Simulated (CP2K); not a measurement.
# AM1 run of C3H6O (acetone)

What is the vertical ionisation energy of C3H6O (acetone) at AM1? 

The results are computed with CP2K 2026.2.

**Measured values to compare with.**

NIST CCCBDB quotes, for the gas: dipole moment 2.88 D.

The runs below are set against these values where they give the same quantity.

## 1. The structure to begin with

C3H6O has 10 atoms, charge 0, and is taken as a singlet. SMILES: `CC(C)=O`. Geometry: relaxed at PBE0-D4/def2-TZVP.

Bond lengths: C1–C2 1.506 Å, C2–C3 1.506 Å, C2–O4 1.206 Å, C1–H5 1.093 Å, C1–H6 1.094 Å, C1–H7 1.088 Å, C3–H8 1.094 Å, C3–H9 1.088 Å, C3–H10 1.093 Å. Some angles: C1–C2–C3 116.4°, C1–C2–O4 121.8°, C3–C2–O4 121.8°, C2–C1–H5 110.6°, C2–C1–H6 109.7°, C2–C1–H7 110.1°, C2–C3–H8 109.7°, C2–C3–H9 110.1°, C2–C3–H10 110.6°, H5–C1–H6 106.8°.

## 2. The energy at AM1

File molecule.inp:

```
&GLOBAL
 PROJECT_NAME molecule
 RUN_TYPE ENERGY
 PRINT_LEVEL MEDIUM
&END

&FORCE_EVAL
 METHOD Quickstep
 &DFT
  &QS
   METHOD AM1
   EPS_DEFAULT 1.0E-10
   &SE
    &COULOMB
     CUTOFF [angstrom] 50
     RC_RANGE [angstrom] 0
    &END
    &EXCHANGE
     CUTOFF [angstrom] 50
     RC_RANGE [angstrom] 0
    &END
   &END
  &END
  &POISSON
   PERIODIC NONE
   POISSON_SOLVER ANALYTIC
  &END
  &SCF
   SCF_GUESS ATOMIC
   EPS_SCF 1.0E-07
   MAX_SCF 30
   &OT
    MINIMIZER DIIS
    PRECONDITIONER FULL_ALL
   &END
   &OUTER_SCF
    EPS_SCF 1.0E-07
    MAX_SCF 8
   &END
  &END
  &PRINT
   &MOMENTS
    PERIODIC F
    REFERENCE COM
    MAX_MOMENT 1
   &END
   &MO_CUBES
    NLUMO 5
    NHOMO -1
    WRITE_CUBE F
   &END
   &HIRSHFELD OFF
   &END
  &END
 &END
 &SUBSYS
  &CELL
   ABC 15.1 15.2 15.2
   PERIODIC NONE
  &END
  &COORD
   C      6.851800     8.496350     6.910600
   C      8.113300     7.699350     7.115500
   C      8.140400     6.786450     8.313200
   O      9.050300     7.787450     6.362000
   H      5.978000     7.839150     6.904800
   H      6.716800     9.193450     7.743100
   H      6.907500     9.052050     5.976500
   H      7.381400     6.006550     8.199700
   H      9.122000     6.327050     8.411900
   H      7.891400     7.338650     9.223500
  &END
 &END
&END
```

The run is started by

```bash
$ OMP_NUM_THREADS=1 cp2k.psmp molecule.inp > molecule.out
```

What it wrote:

```text
CP2K| version string:                                       CP2K version 2026.2
[...]
 GLOBAL| Method name                                                        CP2K
[...]
 GLOBAL| Run type                                                         ENERGY
[...]
                             - Atoms:                                         10
[...]
                             - Spherical basis functions:                     22
[...]
 Number of electrons:                                                         24
[...]
     1 OT DIIS     0.15E+00    0.0     0.43340920       -23.7306449693 -2.37E+01
[...]
    10 OT DIIS     0.15E+00    0.0     0.00000007       -28.9328382081 -5.40E-13
  *** SCF run converged in    10 steps ***
  Core-core repulsion energy [eV]:                           1569.45784254777595
  Core Hamiltonian energy [eV]:                             -1242.36304554644266
  Two-electron integral energy [eV]:                        -2228.79472708371168
  Electronic energy [eV]:                                   -2356.76040908829827
  Total energy [eV]:                                         -787.30256654052266
  Atomic reference energy [eV]:                               785.29579831921501
  Heat of formation [kcal/mol]:                               -46.27717822153321
[...]
 SE_DIPOLE| Moment [Debye]          2.13228249       0.20001416      -1.71508001
 SE_DIPOLE| Derivative [a.u.]       0.00000000       0.00000000       0.00000000
 *** WARNING in qs_scf_post_se.F:140 :: Printing of MO cube files not ***
 *** implemented for Semi-Empirical method.                           ***
 ENERGY| Total FORCE_EVAL ( QS ) energy [hartree]            -28.932838208110113
[...]
```

Wall time 0.59 s (1 thread of Arm Neoverse V1, shared host).

## 3. The doublet cation

File run.inp:

```
&global
    project run
    run_type ENERGY
    print_level MEDIUM
&end global

&force_eval
    method Quickstep
    &dft
        charge 1
        multiplicity 2
        lsd T
        &qs
            method AM1
            eps_default 1.0E-10
            &se
                &coulomb
                    cutoff [angstrom] 50
                    rc_range [angstrom] 0
                &end coulomb
                &exchange
                    cutoff [angstrom] 50
                    rc_range [angstrom] 0
                &end exchange
            &end se
        &end qs
        &poisson
            periodic NONE
            poisson_solver ANALYTIC
        &end poisson
        ! SCF settings
        &scf
            scf_guess ATOMIC
            eps_scf 1.0E-07
            max_scf 30
            &ot
                minimizer DIIS
                preconditioner FULL_ALL
            &end ot
            &outer_scf
                eps_scf 1.0E-07
                max_scf 8
            &end outer_scf
        &end scf
        &print
            &moments
                periodic F
                reference COM
                max_moment 1
            &end moments
            &mo_cubes
                nlumo 5
                nhomo -1
                write_cube F
            &end mo_cubes
            &hirshfeld OFF
            &end hirshfeld
        &end print
    &end dft
    ! atoms, cell and kinds
    &subsys
        ! vacuum box
        &cell
            abc 15.1 15.2 15.2
            periodic NONE
        &end cell
        &coord
            C      6.851800     8.496350     6.910600
            C      8.113300     7.699350     7.115500
            C      8.140400     6.786450     8.313200
            O      9.050300     7.787450     6.362000
            H      5.978000     7.839150     6.904800
            H      6.716800     9.193450     7.743100
            H      6.907500     9.052050     5.976500
            H      7.381400     6.006550     8.199700
            H      9.122000     6.327050     8.411900
            H      7.891400     7.338650     9.223500
        &end coord
    &end subsys
&end force_eval
```

The run is started by

```bash
$ OMP_NUM_THREADS=1 cp2k.psmp run.inp > run.out
```

What it wrote:

```text
CP2K| version string:                                       CP2K version 2026.2
[...]
 GLOBAL| Method name                                                        CP2K
[...]
 GLOBAL| Run type                                                         ENERGY
[...]
                             - Atoms:                                         10
[...]
                             - Spherical basis functions:                     22
[...]
 Number of electrons:                                                         12
[...]
     1 OT DIIS     0.15E+00    0.0     0.23098869       -23.2873890274 -2.33E+01
[...]
    12 OT DIIS     0.15E+00    0.0     0.00000008       -28.5671817348 -2.10E-12
  *** SCF run converged in    12 steps ***
  Core-core repulsion energy [eV]:                           1569.45784254777595
  Core Hamiltonian energy [eV]:                             -1198.83808303750493
  Two-electron integral energy [eV]:                        -2295.94461478980975
  Electronic energy [eV]:                                   -2346.81039043240980
  Total energy [eV]:                                         -777.35254788463408
  Atomic reference energy [eV]:                               785.29579831921501
  Heat of formation [kcal/mol]:                               183.17572110038415
[...]
 SE_DIPOLE| Moment [Debye]          1.51413235       0.14162242      -1.21825963
 SE_DIPOLE| Derivative [a.u.]       0.00000000       0.00000000       0.00000000
 *** WARNING in qs_scf_post_se.F:140 :: Printing of MO cube files not ***
 *** implemented for Semi-Empirical method.                           ***
 ENERGY| Total FORCE_EVAL ( QS ) energy [hartree]            -28.567181734762791
[...]
```

It took 0.99 s on 1 thread of Arm Neoverse V1, shared host.

## 4. What came out

At AM1:

```
                                          quantity           value
                       singlet C3H6O: total energy    -28.93284 Eh
                      singlet C3H6O: dipole moment          2.74 D
                  singlet C3H6O: heat of formation  -46.3 kcal/mol
                      doublet cation: total energy    -28.56718 Eh
                 doublet cation: heat of formation  183.2 kcal/mol
vertical ionisation energy (to the doublet cation)        9.950 eV
```

The vertical ionisation energy comes to 9.95 eV (229 kcal/mol). The measured dipole moment is 2.88 D (NIST CCCBDB); the computed value is 0.14 D (5 %) too low.
